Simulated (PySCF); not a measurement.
# C₂H₂Cl₂: core binding energies at several levels of theory, part 2 of 3

PySCF 2.14.0. Atoms count from 0.

**8. Core holes by ΔSCF: TPSS, X2C**

The job: settings as JSON, then the geometry in Å.

```
{"job": {"kind": "xps", "xc": "TPSS"}, "charge": 0, "multiplicity": 1}
Cl    -3.224757     0.105289     0.756101
C     -1.734357    -0.722613     0.533169
C     -0.575677    -0.073683     0.422342
Cl     0.913973    -0.902722     0.200712
H     -1.811690    -1.811144     0.490653
H     -0.498683     1.014887     0.465079
```

Level: delta-SCF UKS TPSS, pcX-2 on the ionised atom, pcseg-1 elsewhere, spin-free X2C.

The log of the run:

```text
ground state, core basis on atom 0 (Cl), 116 functions
  cycle   1  E = -1000.52862514  |g| = 2.52e-01
  cycle   2  E = -1000.53249552  |g| = 1.79e-01
  cycle   3  E = -1000.53906954  |g| = 7.05e-02
  cycle   4  E = -1000.53972309  |g| = 4.44e-02
  cycle   5  E = -1000.54024324  |g| = 1.20e-02
  cycle   6  E = -1000.54027546  |g| = 4.29e-03
  cycle   7  E = -1000.54028170  |g| = 4.99e-04
  E(ground) = -1000.54098477 Eh
hole in Cl 1s of atom 0
  cycle   1  E = -895.37772922  |g| = 5.54e+00
  cycle   2  E = -893.60877504  |g| = 2.80e+00
  cycle   3  E = -884.29807659  |g| = 3.38e+00
  cycle   4  E = -896.45913049  |g| = 5.33e-01
  cycle   5  E = -896.22296774  |g| = 8.67e-01
  cycle   6  E = -896.62427526  |g| = 6.37e-02
  cycle   7  E = -896.62727596  |g| = 3.02e-02
  cycle   8  E = -896.62763448  |g| = 1.91e-02
  cycle   9  E = -896.62779941  |g| = 5.60e-03
  cycle  10  E = -896.62781487  |g| = 6.61e-04
  cycle  11  E = -896.62781408  |g| = 1.60e-04
  E(ion) = -896.62851106 Eh   <S^2> = 0.7510   hole on atom = 1.000   binding energy = 2827.602 eV
hole in Cl 2p of atom 0
  cycle   1  E = -992.49369811  |g| = 1.66e+00
  cycle   2  E = -990.33149220  |g| = 2.03e+00
  cycle   3  E = -992.08896791  |g| = 1.09e+00
  cycle   4  E = -992.90810488  |g| = 2.80e-01
  cycle   5  E = -992.91355034  |g| = 2.84e-01
  cycle   6  E = -992.95196786  |g| = 7.12e-02
  cycle   7  E = -992.95450415  |g| = 2.05e-02
  cycle   8  E = -992.95472241  |g| = 3.42e-03
  cycle   9  E = -992.95472775  |g| = 6.11e-04
  cycle  10  E = -992.95472884  |g| = 1.43e-04
  E(ion) = -992.95539591 Eh   <S^2> = 0.7519   hole on atom = 1.001   binding energy = 206.414 eV
  2p3/2 = 205.669 eV   2p1/2 = 207.337 eV
ground state, core basis on atom 1 (C), 105 functions
  cycle   1  E = -1000.35729814  |g| = 4.29e-01
  cycle   2  E = -1000.35697190  |g| = 4.32e-02
  cycle   3  E = -1000.35518643  |g| = 9.25e-02
  cycle   4  E = -1000.35739872  |g| = 1.07e-02
  cycle   5  E = -1000.35742995  |g| = 1.29e-03
  cycle   6  E = -1000.35743187  |g| = 2.79e-04
  E(ground) = -1000.35882203 Eh
hole in C 1s of atom 1
  cycle   1  E = -989.04021218  |g| = 1.53e+00
  cycle   2  E = -987.08329197  |g| = 2.49e+00
  cycle   3  E = -989.45270147  |g| = 5.25e-01
  cycle   4  E = -989.45842154  |g| = 5.32e-01
  cycle   5  E = -989.61126204  |g| = 1.43e-01
  cycle   6  E = -989.62016496  |g| = 3.94e-02
  cycle   7  E = -989.62083184  |g| = 1.82e-02
  cycle   8  E = -989.62110530  |g| = 3.09e-03
  cycle   9  E = -989.62111434  |g| = 1.15e-03
  cycle  10  E = -989.62111801  |g| = 5.69e-04
  cycle  11  E = -989.62111891  |g| = 1.15e-04
  E(ion) = -989.62247338 Eh   <S^2> = 0.7790   hole on atom = 1.000   binding energy = 292.151 eV
```

It took 11 s on 1 thread of Arm Neoverse N1, shared host; peak memory 0.41 GiB.

The holes in one table. −ε is the ground-state orbital energy:

```tsv
hole	stands for	environment	ΔSCF (eV; 2p as the shell's mean)	−ε (eV)	⟨S²⟩	measured (eV)
Cl1s on Cl0	Cl0, Cl3	chlorine bonded to C	2827.60	2758.0	0.751	–
Cl2p on Cl0	Cl0, Cl3	chlorine bonded to C	206.23	191.4	0.752	–
C1s on C1	C1, C2	alkene CH	292.15	274.0	0.779	292.34
```

Measured: gas; Wang, Chong, Molecules 2025, 30, 2887 (The role of exchange energy in modeling core-electron binding energies of strongly polar bonds).

Each hole run stands for the others of its class of like atoms.

With the spin-orbit splitting: Cl0 2p3/2 205.67, 2p1/2 207.34 eV. The table gives each 2p level as the mean over the whole 2p shell (two parts 2p3/2, one part 2p1/2), which differs a little from the single hole in the log.

**9. Core-electron binding energies: HF, X2C**

Same as in step 8 but for these lines:

```diff
@@ -1,2 +1,2 @@
-{"job": {"kind": "xps", "xc": "TPSS"}, "charge": 0, "multiplicity": 1}
+{"job": {"kind": "xps", "xc": "HF"}, "charge": 0, "multiplicity": 1}
 Cl    -3.224757     0.105289     0.756101
```

With the program's defaults for keys left out, this is: delta-SCF UKS HF, pcX-2 on the ionised atom, pcseg-1 elsewhere, spin-free X2C.

The log of the run:

```text
ground state, core basis on atom 0 (Cl), 116 functions
  cycle   1  E = -998.45169945  |g| = 4.82e-01
  cycle   2  E = -998.50659755  |g| = 2.87e-01
  cycle   3  E = -998.52763096  |g| = 4.47e-02
  cycle   4  E = -998.52876528  |g| = 1.00e-02
  cycle   5  E = -998.52883114  |g| = 3.50e-03
  cycle   6  E = -998.52884042  |g| = 1.12e-03
  cycle   7  E = -998.52884117  |g| = 4.67e-04
  E(ground) = -998.52884117 Eh
hole in Cl 1s of atom 0
  cycle   1  E = -893.29583160  |g| = 5.42e+00
  cycle   2  E = -894.38623388  |g| = 1.15e+00
  cycle   3  E = -894.50789888  |g| = 1.18e-01
  cycle   4  E = -894.51155732  |g| = 2.81e-02
  cycle   5  E = -894.51194750  |g| = 7.57e-03
  cycle   6  E = -894.51201472  |g| = 3.70e-03
  cycle   7  E = -894.51203206  |g| = 1.11e-03
  cycle   8  E = -894.51203433  |g| = 5.34e-04
  cycle   9  E = -894.51203466  |g| = 2.07e-04
  E(ion) = -894.51203466 Eh   <S^2> = 0.7528   hole on atom = 1.000   binding energy = 2830.441 eV
hole in Cl 2p of atom 0
  cycle   1  E = -990.47787961  |g| = 1.63e+00
  cycle   2  E = -990.87406785  |g| = 5.60e-01
  cycle   3  E = -990.92636166  |g| = 4.02e-02
  cycle   4  E = -990.92753082  |g| = 2.24e-02
  cycle   5  E = -990.92787453  |g| = 8.76e-03
  cycle   6  E = -990.92801248  |g| = 4.32e-03
  cycle   7  E = -990.92804476  |g| = 1.81e-03
  cycle   8  E = -990.92805218  |g| = 1.17e-03
  cycle   9  E = -990.92805655  |g| = 9.13e-04
  cycle  10  E = -990.92806020  |g| = 8.32e-04
  cycle  11  E = -990.92806428  |g| = 8.00e-04
  cycle  12  E = -990.92807765  |g| = 7.05e-04
  cycle  13  E = -990.92810992  |g| = 3.81e-04
  cycle  14  E = -990.92811603  |g| = 2.01e-04
  E(ion) = -990.92811603 Eh   <S^2> = 0.7741   hole on atom = 1.001   binding energy = 206.826 eV
  2p3/2 = 206.261 eV   2p1/2 = 207.866 eV
ground state, core basis on atom 1 (C), 105 functions
  cycle   1  E = -998.34869826  |g| = 3.19e-02
  cycle   2  E = -998.34887968  |g| = 7.70e-03
  cycle   3  E = -998.34889789  |g| = 3.83e-03
  cycle   4  E = -998.34890240  |g| = 7.46e-04
  cycle   5  E = -998.34890280  |g| = 2.47e-04
  E(ground) = -998.34890280 Eh
hole in C 1s of atom 1
  cycle   1  E = -987.02199144  |g| = 1.50e+00
  cycle   2  E = -987.25525261  |g| = 9.97e-01
  cycle   3  E = -987.59479642  |g| = 1.44e-01
  cycle   4  E = -987.60603482  |g| = 3.72e-02
  cycle   5  E = -987.60776899  |g| = 2.26e-02
  cycle   6  E = -987.60922771  |g| = 1.66e-02
  cycle   7  E = -987.61039392  |g| = 1.33e-02
  cycle   8  E = -987.61133197  |g| = 9.28e-03
  cycle   9  E = -987.61215456  |g| = 3.88e-03
  cycle  10  E = -987.61223565  |g| = 1.66e-03
  cycle  11  E = -987.61224850  |g| = 7.72e-04
  cycle  12  E = -987.61225045  |g| = 3.34e-04
  E(ion) = -987.61225045 Eh   <S^2> = 0.9803   hole on atom = 1.000   binding energy = 292.159 eV
```

Wall time 8.3 s (1 thread of Arm Neoverse N1, shared host); peak memory 0.41 GiB.

The holes in one table. −ε is the ground-state orbital energy:

```tsv
hole	stands for	environment	ΔSCF (eV; 2p as the shell's mean)	−ε (eV)	⟨S²⟩	measured (eV)
Cl1s on Cl0	Cl0, Cl3	chlorine bonded to C	2830.44	2863.5	0.753	–
Cl2p on Cl0	Cl0, Cl3	chlorine bonded to C	206.80	219.0	0.774	–
C1s on C1	C1, C2	alkene CH	292.16 (doubtful)	308.2	0.980	292.34
```

Measured: gas; Wang, Chong, Molecules 2025, 30, 2887 (The role of exchange energy in modeling core-electron binding energies of strongly polar bonds).

Each hole run stands for the others of its class of like atoms.

Doubtful: the ion did not converge, its hole moved, or its ⟨S²⟩ is well above 0.75.

With the spin-orbit splitting: Cl0 2p3/2 206.26, 2p1/2 207.87 eV. The table gives each 2p level as the mean over the whole 2p shell (two parts 2p3/2, one part 2p1/2), which differs a little from the single hole in the log.

**10. X-ray photoelectron lines: CAM-B3LYP, X2C**

Same as in step 9 but for these lines:

```diff
@@ -1,2 +1,2 @@
-{"job": {"kind": "xps", "xc": "HF"}, "charge": 0, "multiplicity": 1}
+{"job": {"kind": "xps", "xc": "CAM-B3LYP"}, "charge": 0, "multiplicity": 1}
 Cl    -3.224757     0.105289     0.756101
```

With the program's defaults for keys left out, this is: delta-SCF UKS CAM-B3LYP, pcX-2 on the ionised atom, pcseg-1 elsewhere, spin-free X2C.

The log of the run:

```text
ground state, core basis on atom 0 (Cl), 116 functions
  cycle   1  E = -1000.44261559  |g| = 3.19e-01
  cycle   2  E = -1000.44503686  |g| = 3.34e-01
  cycle   3  E = -1000.47206449  |g| = 2.77e-02
  cycle   4  E = -1000.47230102  |g| = 7.89e-03
  cycle   5  E = -1000.47232240  |g| = 1.64e-03
  cycle   6  E = -1000.47232287  |g| = 4.10e-04
  E(ground) = -1000.47223672 Eh
hole in Cl 1s of atom 0
  cycle   1  E = -895.31753138  |g| = 5.52e+00
  cycle   2  E = -896.06878634  |g| = 1.95e+00
  cycle   3  E = -896.48743010  |g| = 4.43e-01
  cycle   4  E = -896.54820185  |g| = 1.48e-01
  cycle   5  E = -896.55796785  |g| = 5.15e-02
  cycle   6  E = -896.55918453  |g| = 6.86e-03
  cycle   7  E = -896.55921350  |g| = 2.13e-03
  cycle   8  E = -896.55921696  |g| = 8.44e-04
  cycle   9  E = -896.55921814  |g| = 2.86e-04
  E(ion) = -896.55915948 Eh   <S^2> = 0.7512   hole on atom = 1.000   binding energy = 2827.619 eV
hole in Cl 2p of atom 0
  cycle   1  E = -992.40743863  |g| = 1.66e+00
  cycle   2  E = -992.62003971  |g| = 1.04e+00
  cycle   3  E = -992.85543741  |g| = 1.23e-01
  cycle   4  E = -992.86065510  |g| = 8.09e-02
  cycle   5  E = -992.86378969  |g| = 1.74e-02
  cycle   6  E = -992.86394584  |g| = 2.83e-03
  cycle   7  E = -992.86395090  |g| = 1.02e-03
  cycle   8  E = -992.86395281  |g| = 4.32e-04
  E(ion) = -992.86386181 Eh   <S^2> = 0.7525   hole on atom = 1.001   binding energy = 207.034 eV
  2p3/2 = 206.318 eV   2p1/2 = 207.977 eV
ground state, core basis on atom 1 (C), 105 functions
  cycle   1  E = -1000.28776558  |g| = 4.59e-02
  cycle   2  E = -1000.28778841  |g| = 1.53e-02
  cycle   3  E = -1000.28779817  |g| = 1.38e-02
  cycle   4  E = -1000.28784353  |g| = 1.11e-03
  cycle   5  E = -1000.28784635  |g| = 2.85e-04
  E(ground) = -1000.28763040 Eh
hole in C 1s of atom 1
  cycle   1  E = -988.96683779  |g| = 1.52e+00
  cycle   2  E = -988.44226087  |g| = 1.75e+00
  cycle   3  E = -989.50481519  |g| = 2.84e-01
  cycle   4  E = -989.54006802  |g| = 8.05e-02
  cycle   5  E = -989.54337714  |g| = 2.73e-02
  cycle   6  E = -989.54375534  |g| = 7.10e-03
  cycle   7  E = -989.54384946  |g| = 4.03e-03
  cycle   8  E = -989.54391220  |g| = 2.44e-03
  cycle   9  E = -989.54393645  |g| = 1.33e-03
  cycle  10  E = -989.54394488  |g| = 3.89e-04
  E(ion) = -989.54371440 Eh   <S^2> = 0.7804   hole on atom = 1.000   binding energy = 292.357 eV
```

It took 15 s on 1 thread of Arm Neoverse N1, shared host; peak memory 0.45 GiB.

The holes in one table. −ε is the ground-state orbital energy:

```tsv
hole	stands for	environment	ΔSCF (eV; 2p as the shell's mean)	−ε (eV)	⟨S²⟩	measured (eV)
Cl1s on Cl0	Cl0, Cl3	chlorine bonded to C	2827.62	2774.6	0.751	–
Cl2p on Cl0	Cl0, Cl3	chlorine bonded to C	206.87	198.8	0.752	–
C1s on C1	C1, C2	alkene CH	292.36	281.2	0.780	292.34
```

Measured: gas; Wang, Chong, Molecules 2025, 30, 2887 (The role of exchange energy in modeling core-electron binding energies of strongly polar bonds).

Each hole run stands for the others of its class of like atoms.

With the spin-orbit splitting: Cl0 2p3/2 206.32, 2p1/2 207.98 eV. The table gives each 2p level as the mean over the whole 2p shell (two parts 2p3/2, one part 2p1/2), which differs a little from the single hole in the log.

**11. Core-electron binding energies: SCAN, X2C**

Same as in step 10 but for these lines:

```diff
@@ -1,2 +1,2 @@
-{"job": {"kind": "xps", "xc": "CAM-B3LYP"}, "charge": 0, "multiplicity": 1}
+{"job": {"kind": "xps", "basis": "pcX-1"}, "charge": 0, "multiplicity": 1}
 Cl    -3.224757     0.105289     0.756101
```

Level: delta-SCF UKS SCAN, pcX-1 on the ionised atom, pcseg-1 elsewhere, spin-free X2C.

The log of the run:

```text
ground state, core basis on atom 0 (Cl), 96 functions
  cycle   1  E = -1000.49876246  |g| = 2.05e-01
  cycle   2  E = -1000.50448003  |g| = 1.38e-01
  cycle   3  E = -1000.50897097  |g| = 2.93e-02
  cycle   4  E = -1000.50903272  |g| = 1.91e-02
  cycle   5  E = -1000.50912985  |g| = 4.38e-03
  cycle   6  E = -1000.50913321  |g| = 2.31e-03
  cycle   7  E = -1000.50913217  |g| = 3.97e-04
  E(ground) = -1000.50435780 Eh
hole in Cl 1s of atom 0
  cycle   1  E = -895.28449799  |g| = 5.47e+00
  cycle   2  E = -894.24926043  |g| = 2.52e+00
  cycle   3  E = -891.00363783  |g| = 2.39e+00
  cycle   4  E = -896.36046959  |g| = 5.26e-01
  cycle   5  E = -896.31114277  |g| = 6.16e-01
  cycle   6  E = -896.51972320  |g| = 5.46e-02
  cycle   7  E = -896.52184523  |g| = 1.68e-02
  cycle   8  E = -896.52199163  |g| = 3.74e-03
  cycle   9  E = -896.52199739  |g| = 2.61e-03
  cycle  10  E = -896.52200126  |g| = 4.98e-04
  E(ion) = -896.52420917 Eh   <S^2> = 0.7525   hole on atom = 1.000   binding energy = 2829.444 eV
hole in Cl 2p of atom 0
  cycle   1  E = -992.41866187  |g| = 1.69e+00
  cycle   2  E = -991.08325859  |g| = 1.80e+00
  cycle   3  E = -992.17716461  |g| = 9.84e-01
  cycle   4  E = -992.84233663  |g| = 2.44e-01
  cycle   5  E = -992.85180062  |g| = 2.08e-01
  cycle   6  E = -992.87319337  |g| = 6.02e-02
  cycle   7  E = -992.87512634  |g| = 1.08e-02
  cycle   8  E = -992.87518826  |g| = 2.34e-03
  cycle   9  E = -992.87519211  |g| = 5.72e-04
  cycle  10  E = -992.87519165  |g| = 1.86e-04
  E(ion) = -992.87762614 Eh   <S^2> = 0.7514   hole on atom = 1.001   binding energy = 207.534 eV
  2p3/2 = 206.918 eV   2p1/2 = 208.561 eV
ground state, core basis on atom 1 (C), 84 functions
  cycle   1  E = -1000.33097098  |g| = 2.77e-02
  cycle   2  E = -1000.33057745  |g| = 4.44e-02
  cycle   3  E = -1000.33107996  |g| = 1.12e-02
  cycle   4  E = -1000.33111065  |g| = 3.19e-03
  cycle   5  E = -1000.33111379  |g| = 1.07e-03
  cycle   6  E = -1000.33111563  |g| = 1.85e-04
  E(ground) = -1000.33937937 Eh
hole in C 1s of atom 1
  cycle   1  E = -989.00863404  |g| = 1.51e+00
  cycle   2  E = -987.49153829  |g| = 2.23e+00
  cycle   3  E = -989.42999254  |g| = 5.23e-01
  cycle   4  E = -989.49834075  |g| = 3.94e-01
  cycle   5  E = -989.57987724  |g| = 1.44e-01
  cycle   6  E = -989.58948278  |g| = 2.53e-02
  cycle   7  E = -989.58988007  |g| = 1.35e-02
  cycle   8  E = -989.59007065  |g| = 6.01e-03
  cycle   9  E = -989.59015732  |g| = 3.86e-03
  cycle  10  E = -989.59019784  |g| = 1.58e-03
  cycle  11  E = -989.59020208  |g| = 4.74e-04
  E(ion) = -989.59432470 Eh   <S^2> = 0.8111   hole on atom = 1.000   binding energy = 292.388 eV
```

Wall time 8 s (1 thread of Arm Neoverse N1, shared host); peak memory 0.45 GiB.

The holes in one table. −ε is the ground-state orbital energy:

```tsv
hole	stands for	environment	ΔSCF (eV; 2p as the shell's mean)	−ε (eV)	⟨S²⟩	measured (eV)
Cl1s on Cl0	Cl0, Cl3	chlorine bonded to C	2829.44	2764.4	0.752	–
Cl2p on Cl0	Cl0, Cl3	chlorine bonded to C	207.47	194.1	0.751	–
C1s on C1	C1, C2	alkene CH	292.39	275.7	0.811	292.34
```

Measured: gas; Wang, Chong, Molecules 2025, 30, 2887 (The role of exchange energy in modeling core-electron binding energies of strongly polar bonds).

Each hole run stands for the others of its class of like atoms.

With the spin-orbit splitting: Cl0 2p3/2 206.92, 2p1/2 208.56 eV. The table gives each 2p level as the mean over the whole 2p shell (two parts 2p3/2, one part 2p1/2), which differs a little from the single hole in the log.

**12. Core holes by ΔSCF: SCAN, X2C**

Same as in step 11 but for these lines:

```diff
@@ -1,2 +1,2 @@
-{"job": {"kind": "xps", "basis": "pcX-1"}, "charge": 0, "multiplicity": 1}
+{"job": {"kind": "xps", "basis": "cc-pCVTZ"}, "charge": 0, "multiplicity": 1}
 Cl    -3.224757     0.105289     0.756101
```

Method: delta-SCF UKS SCAN, cc-pCVTZ on the ionised atom, pcseg-1 elsewhere, spin-free X2C.

The log of the run:

```text
ground state, core basis on atom 0 (Cl), 115 functions
  cycle   1  E = -1000.38326263  |g| = 2.06e-01
  cycle   2  E = -1000.38867163  |g| = 1.56e-01
  cycle   3  E = -1000.39376658  |g| = 4.15e-02
  cycle   4  E = -1000.39386308  |g| = 3.26e-02
  cycle   5  E = -1000.39416584  |g| = 4.89e-03
  cycle   6  E = -1000.39417125  |g| = 2.45e-03
  cycle   7  E = -1000.39417235  |g| = 4.93e-04
  E(ground) = -1000.38918545 Eh
hole in Cl 1s of atom 0
  cycle   1  E = -895.23220748  |g| = 5.20e+00
  cycle   2  E = -893.52064511  |g| = 2.68e+00
  cycle   3  E = -889.19204500  |g| = 2.97e+00
  cycle   4  E = -896.23330374  |g| = 6.03e-01
  cycle   5  E = -896.21535174  |g| = 6.76e-01
  cycle   6  E = -896.45779003  |g| = 6.57e-02
  cycle   7  E = -896.46063996  |g| = 1.92e-02
  cycle   8  E = -896.46082524  |g| = 7.86e-03
  cycle   9  E = -896.46083959  |g| = 5.72e-03
  cycle  10  E = -896.46085660  |g| = 1.14e-03
  cycle  11  E = -896.46085605  |g| = 3.64e-04
  E(ion) = -896.46375139 Eh   <S^2> = 0.7529   hole on atom = 1.000   binding energy = 2827.955 eV
hole in Cl 2p of atom 0
  cycle   1  E = -992.30563500  |g| = 1.72e+00
  cycle   2  E = -990.19383757  |g| = 1.99e+00
  cycle   3  E = -991.92656484  |g| = 1.07e+00
  cycle   4  E = -992.72071380  |g| = 2.82e-01
  cycle   5  E = -992.72875898  |g| = 2.73e-01
  cycle   6  E = -992.76495796  |g| = 5.65e-02
  cycle   7  E = -992.76643164  |g| = 2.31e-02
  cycle   8  E = -992.76670835  |g| = 4.37e-03
  cycle   9  E = -992.76671590  |g| = 1.13e-03
  cycle  10  E = -992.76671467  |g| = 4.63e-04
  E(ion) = -992.76782969 Eh   <S^2> = 0.7516   hole on atom = 1.001   binding energy = 207.388 eV
  2p3/2 = 206.809 eV   2p1/2 = 208.439 eV
ground state, core basis on atom 1 (C), 103 functions
  cycle   1  E = -1000.35428545  |g| = 2.20e-02
  cycle   2  E = -1000.35408714  |g| = 3.31e-02
  cycle   3  E = -1000.35438366  |g| = 9.13e-03
  cycle   4  E = -1000.35440669  |g| = 3.52e-03
  cycle   5  E = -1000.35440864  |g| = 1.19e-03
  cycle   6  E = -1000.35441150  |g| = 2.22e-04
  E(ground) = -1000.36271719 Eh
hole in C 1s of atom 1
  cycle   1  E = -989.02981180  |g| = 1.51e+00
  cycle   2  E = -987.43228067  |g| = 2.28e+00
  cycle   3  E = -989.45211017  |g| = 5.21e-01
  cycle   4  E = -989.51474165  |g| = 4.07e-01
  cycle   5  E = -989.60189488  |g| = 1.46e-01
  cycle   6  E = -989.61174138  |g| = 2.45e-02
  cycle   7  E = -989.61211333  |g| = 1.38e-02
  cycle   8  E = -989.61231036  |g| = 6.53e-03
  cycle   9  E = -989.61239979  |g| = 4.09e-03
  cycle  10  E = -989.61244597  |g| = 1.74e-03
  cycle  11  E = -989.61244903  |g| = 5.28e-04
  cycle  12  E = -989.61244900  |g| = 1.79e-04
  E(ion) = -989.61666169 Eh   <S^2> = 0.8151   hole on atom = 1.000   binding energy = 292.415 eV
```

Run time: 12 s. Hardware: 1 thread of Arm Neoverse N1, shared host; peak memory 0.45 GiB.

Binding energies by hole, beside the orbital energy of the ground state; the difference holds orbital relaxation and, for a density functional, its self-interaction error:

```tsv
hole	stands for	environment	ΔSCF (eV; 2p as the shell's mean)	−ε (eV)	⟨S²⟩	measured (eV)
Cl1s on Cl0	Cl0, Cl3	chlorine bonded to C	2827.96	2762.7	0.753	–
Cl2p on Cl0	Cl0, Cl3	chlorine bonded to C	207.35	194.1	0.752	–
C1s on C1	C1, C2	alkene CH	292.42	275.8	0.815	292.34
```

Measured: gas; Wang, Chong, Molecules 2025, 30, 2887 (The role of exchange energy in modeling core-electron binding energies of strongly polar bonds).

Each hole run stands for the others of its class of like atoms.

With the spin-orbit splitting: Cl0 2p3/2 206.81, 2p1/2 208.44 eV. The table gives each 2p level as the mean over the whole 2p shell (two parts 2p3/2, one part 2p1/2), which differs a little from the single hole in the log.

(Part 2 of 3 ends here.)
